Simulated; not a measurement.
WS$_{2}$ in space group P6_3/mmc (No. 194; W on 2d, S on 4f), the unnamed program at the r²SCAN+D4 level (PAW), all energies at zero smearing, with the estimated change up to a 700 eV cutoff added, with one set of potentials and settings (totals compare only within such a set). Cell of 6 atoms (2 W, 4 S): -24424.227 eV.

```tsv
element	reference phase	E (eV/atom)
W	Im-3m, 1 atoms in the cell	-10397.5157
S	P2/c, 32 atoms in the cell	-905.9104
```

Formation energy per atom, worked out: (-24424.227 − 2×(-10397.5157) − 4×(-905.9104))/6 = -0.926 eV/atom (-89 kJ per mol of atoms), at 0 K, without zero-point energy or fitted corrections.

Measured, for comparison: ΔH_f (eV/atom) -0.90 [room temperature; 298 K; as given in Amanda Wang, Ryan Kingsbury, Matthew McDermott et al., Scientific Reports (2021), doi:10.1038/s41598-021-94550-5] against -0.93. The calculation is for a static lattice.

Symmetry was held in the r²SCAN+D4 relaxation; phonons on a q-mesh show no instability. No spin polarisation was allowed. The references are the lowest solids computed at this level, not always the standard phases. Spin–orbit coupling is left out wherever it is not named.

Potentials: the later of the program's two PAW sets.
